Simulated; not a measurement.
# SiPH3+ (quartet): one geometry, many settings

What do other methods and options give for SiPH3+ (quartet) at this geometry, and how long do they take?

Program: an electronic-structure code, Gaussian basis. Level of theory: the settings change from run to run. These are calculated values, not measurements.

17 further runs of the same task are left out: 8 that didn't finish, 9 set aside as unsound or not needed. Runs told in other sessions of the task aren't counted.

### Step 1. The system

The geometry is a PBE0/def2-TZVP stationary point (not a proven minimum) of the parent state, kept for this charge and spin.

5 atoms, charge 1, spin multiplicity 4.

Atoms are counted from 1 here; the program's logs count them from 0.

Bond lengths: Si1–P2 2.245 Å, Si1–H3 1.494 Å, Si1–H4 1.494 Å, P2–H5 1.424 Å. Angles: P2–Si1–H3 109.9°, P2–Si1–H4 109.9°, H3–Si1–H4 107.8°, Si1–P2–H5 95.3°.

### Step 2. NEVPT4(SD)(9,6)/STO-3G

Input file in.yaml:

```yaml
crystal:
  periodic: [false, false, false]
  atoms:
    - {symbol: Si, position_ang: [-0.115193, 0.000000, 1.136422]}
    - {symbol: P, position_ang: [0.110612, 0.000000, -1.097420]}
    - {symbol: H, position_ang: [0.548626, -1.206414, 1.714912]}
    - {symbol: H, position_ang: [0.548640, 1.206407, 1.714913]}
    - {symbol: H, position_ang: [-1.286574, 0.000008, -1.371929]}
basis:
  gaussian: {orbitals: STO-3G}
total_charge: 1
magnetization: {spin_polarized: false, initial_magnetization: 3}
hamiltonian: {pseudopotentials: {relativity: scalar}}
correlation: {method: fic_nevpt4_sd, electrons: all, active_space: {window: {electrons: 9, orbitals: 6}, states: [{multiplicity: 4, weights: [0.5, 0.5, 1, 1]}], root: 1}}
accuracy: high
```

Started as:

```console
$ dft run in.yaml --threads 1 --pin off --events-out ev --progress --plain --max-ram 2393MiB
```

The log of the run:

```text
Functional definition: HF
  name "HF"
  cite "Fock, Z. Phys. 61, 126 (1930) doi:10.1007/BF01340294"
  parent pbe
  exchange = exact_x
  correlation = 0
366 factors; integrals over basis functions are off by at most 6.8e-9 eV
mean field evaluation 1: about -17007.9885 eV, gradient 6.2e0 eV
mean field evaluation 2: about -17008.0059 eV, gradient 6.2e0 eV
mean field evaluation 4: about -17008.6628 eV, gradient 6.6e-1 eV
mean field evaluation 8: about -17008.6762 eV, gradient 2.7e-4 eV
mean field -17008.67621943 eV, -625.0573221692 hartree, gradient 1.2e-8 eV, S^2 3.750000; 0 other end points of the search recorded, 0 dependent functions left out
reference -17008.67621943 eV, -625.0573221692 hartree; 17, 14 occupied and 4, 7 virtual orbitals, 366 factors
state -17008.24149844 eV, -625.0413464675 hartree
state -17005.16245564 eV, -624.9281937318 hartree
state -17004.06146973 eV, -624.8877332456 hartree
state -17002.74329066 eV, -624.8392910585 hartree
state -17008.24149844 eV, -625.0413464675 hartree; corrected -17010.69319916 eV, -625.1314448073 hartree
state -17005.16245564 eV, -624.9281937318 hartree; corrected -17007.70364771 eV, -625.0215808178 hartree
state -17004.06146973 eV, -624.8877332456 hartree; corrected -17007.11475620 eV, -624.9999394541 hartree
state -17002.74329066 eV, -624.8392910585 hartree; corrected -17004.85381694 eV, -624.9168514687 hartree
Total energy: -17007.70364771 eV, -625.0215808178 hartree
Relativity: scalar
```

Wall time 1.2 s (1 thread of Arm Neoverse V2, shared host).

From the report: 12 determinants; active occupations (of the averaged states) 2.00, 1.67, 1.50, 1.49, 1.33, 1.01.

### Step 3. NEVPT2(5,6)/cc-pVDZ

Input file in.yaml:

```yaml
crystal:
  periodic: [false, false, false]
  atoms:
    - {symbol: Si, position_ang: [-0.115193, 0.000000, 1.136422]}
    - {symbol: P, position_ang: [0.110612, 0.000000, -1.097420]}
    - {symbol: H, position_ang: [0.548626, -1.206414, 1.714912]}
    - {symbol: H, position_ang: [0.548640, 1.206407, 1.714913]}
    - {symbol: H, position_ang: [-1.286574, 0.000008, -1.371929]}
basis:
  gaussian: {orbitals: cc-pVDZ}
total_charge: 1
magnetization: {spin_polarized: false, initial_magnetization: 3}
correlation: {method: sc_nevpt2, electrons: outside_noble_gas, active_space: {window: {electrons: 5, orbitals: 6}, states: [{multiplicity: 4, weights: [1, 0.5, 1]}], root: 0}}
```

The command is unchanged.

The log of the run (excerpt; [...] marks lines left out):

```text
Functional definition: HF
  name "HF"
  cite "Fock, Z. Phys. 61, 126 (1930) doi:10.1007/BF01340294"
  parent pbe
[...]
987 factors; integrals over basis functions are off by at most 1.8e-7 eV
[...]
mean field -17171.00856626 eV, -631.0229258824 hartree, gradient 2.0e-6 eV, S^2 3.750000; 0 other end points of the search recorded, 0 dependent functions left out
reference -17171.00856626 eV, -631.0229258824 hartree; 17, 14 occupied and 34, 37 virtual orbitals, 987 factors
state -17171.21261410 eV, -631.0304245021 hartree
state -17168.83716194 eV, -630.9431282455 hartree
state -17166.96018145 eV, -630.8741504849 hartree
state -17171.21261410 eV, -631.0304245021 hartree; corrected -17175.34997367 eV, -631.1824696619 hartree
state -17168.83716194 eV, -630.9431282455 hartree; corrected -17173.13340909 eV, -631.1010124162 hartree
state -17166.96018145 eV, -630.8741504849 hartree; corrected -17171.08414715 eV, -631.0257034288 hartree
state -17171.21173135 eV, -631.0303920616 hartree
state -17167.97510026 eV, -630.9114480633 hartree
state -17165.74626152 eV, -630.8295397500 hartree
state -17171.21173135 eV, -631.0303920616 hartree; corrected -17175.50858145 eV, -631.1882983904 hartree
state -17167.97510026 eV, -630.9114480633 hartree; corrected -17172.86590121 eV, -631.0911816830 hartree
state -17165.74626152 eV, -630.8295397500 hartree; corrected -17170.25180554 eV, -630.9951154388 hartree
state -17171.21261410 eV, -631.0304245021 hartree; corrected -17175.34997367 eV, -631.1824696619 hartree
state -17168.83716194 eV, -630.9431282455 hartree; corrected -17173.13340909 eV, -631.1010124162 hartree
state -17166.96018145 eV, -630.8741504849 hartree; corrected -17171.08414715 eV, -631.0257034288 hartree
[...]
Total energy: -17175.34997367 eV, -631.1824696619 hartree
```

Wall time 5.5 s (1 thread of Arm Neoverse V2, shared host).

From the report: 46 determinants; active occupations (of the averaged states) 1.40, 1.38, 1.19, 1.00, 0.02, 0.02.

### Step 4. NEVPT2(7,5)/def2-SVP

in.yaml: that of step 3 with these lines changed.

```diff
@@ -9,5 +9,5 @@
 basis:
-  gaussian: {orbitals: cc-pVDZ}
+  gaussian: {orbitals: def2-SVP}
 total_charge: 1
 magnetization: {spin_polarized: false, initial_magnetization: 3}
-correlation: {method: sc_nevpt2, electrons: outside_noble_gas, active_space: {window: {electrons: 5, orbitals: 6}, states: [{multiplicity: 4, weights: [1, 0.5, 1]}], root: 0}}
+correlation: {method: sc_nevpt2, electrons: valence, active_space: {window: {electrons: 7, orbitals: 5}, states: [{multiplicity: 4, weights: [1, 1, 1]}]}}
```

Same command.

The log of the run (excerpt; [...] marks lines left out):

```text
Functional definition: HF
  name "HF"
  cite "Fock, Z. Phys. 61, 126 (1930) doi:10.1007/BF01340294"
  parent pbe
[...]
843 factors; integrals over basis functions are off by at most 1.5e-7 eV
[...]
mean field -17165.49802766 eV, -630.8204173239 hartree, gradient 4.6e-6 eV, S^2 3.750000; 0 other end points of the search recorded, 0 dependent functions left out
reference -17165.49802766 eV, -630.8204173239 hartree; 17, 14 occupied and 34, 37 virtual orbitals, 843 factors
state -17165.11876654 eV, -630.8064797349 hartree
state -17162.65097471 eV, -630.7157900578 hartree
state -17161.71833673 eV, -630.6815162444 hartree
state -17165.11876654 eV, -630.8064797349 hartree; corrected -17169.72744658 eV, -630.9758456026 hartree
state -17162.65097471 eV, -630.7157900578 hartree; corrected -17167.53808023 eV, -630.8953878733 hartree
state -17161.71833673 eV, -630.6815162444 hartree; corrected -17167.31480313 eV, -630.8871825912 hartree
Total energy: -17168.19344332 eV, -630.9194720224 hartree
```

Run time: 1.2 s. Hardware: 1 thread of Arm Neoverse V2, shared host.

From the report: 6 determinants; active occupations (of the averaged states) 1.67, 1.67, 1.66, 1.01, 1.00.

### Step 5. CCSDT(Q) on UHF/STO-3G

Input file in.yaml:

```yaml
crystal:
  periodic: [false, false, false]
  atoms:
    - {symbol: Si, position_ang: [-0.115193, 0.000000, 1.136422]}
    - {symbol: P, position_ang: [0.110612, 0.000000, -1.097420]}
    - {symbol: H, position_ang: [0.548626, -1.206414, 1.714912]}
    - {symbol: H, position_ang: [0.548640, 1.206407, 1.714913]}
    - {symbol: H, position_ang: [-1.286574, 0.000008, -1.371929]}
basis:
  gaussian: {orbitals: STO-3G}
total_charge: 1
magnetization: {spin_polarized: true, initial_magnetization: 3}
correlation: {method: ccsdt_q, electrons: all, diis_vectors: 2}
```

Launched as before.

The log of the run (excerpt; [...] marks lines left out):

```text
Functional definition: HF
  name "HF"
  cite "Fock, Z. Phys. 61, 126 (1930) doi:10.1007/BF01340294"
  parent pbe
[...]
354 factors; integrals over basis functions are off by at most 2.7e-8 eV
[...]
mean field -16979.02024810 eV, -623.9674853243 hartree, gradient 2.1e-6 eV, S^2 3.758876; 1 other end points of the search recorded, 0 dependent functions left out
determinant -16979.02024810 eV, -623.9674853243 hartree, with singles and doubles -16981.16342485 eV, -624.0462456173 hartree
determinant -16975.78271300 eV, -623.8485081038 hartree, with singles and doubles -16978.07237082 eV, -623.9326514769 hartree
reference -16979.02024810 eV, -623.9674853243 hartree; 17, 14 occupied and 4, 7 virtual orbitals, 354 factors
second order -1.43306914 eV of doubles, -0.00000000 eV of singles
cycle   1  -1.86457362 eV  change   -4.3e-1 eV  update   6.0e-2
[...]
cycle  16  -2.17750691 eV  change   -2.9e-7 eV  update   2.9e-6
perturbative correction -0.00070281 eV, -0.0000258279 hartree
Total energy: -16981.19845782 eV, -624.0475330551 hartree
```

It took 14 s on 1 thread of Arm Neoverse V2, shared host; peak memory 0.61 GiB.

From the report: ⟨S²⟩ of the determinant 3.759 (pure quartet: 3.75); correlation -2.1782 eV; T1 0.005; largest double amplitude 0.07.

### Step 6. The runs in one table

```csv
level,correlated,functions,energy (eV),time
"NEVPT4(SD)(9,6)/STO-3G (excited root 1 of an average, relativity set)",all,21,-17007.7036,1.2 s
"NEVPT2(5,6)/cc-pVDZ (lowest root of an average)",outside noble gas,51,-17175.3500,5.5 s
"NEVPT2(7,5)/def2-SVP (mean of several states)",valence,51,-17168.1934,1.2 s
CCSDT(Q) on UHF/STO-3G,all,21,-16981.1985,14 s
```

### Step 7. Summary of results

```
quantity                                                 value
    runs                                                     4
quickest  NEVPT2(7,5)/def2-SVP (mean of several states), 1.2 s
 slowest                          CCSDT(Q) on UHF/STO-3G, 14 s
```

What this shows: Total energies in different bases, with other cores or another treatment of relativity can't be set against each other. CCSDT(Q) on UHF/STO-3G took 11 times as long as NEVPT2(7,5)/def2-SVP (mean of several states); the jobs differ in more than the method.
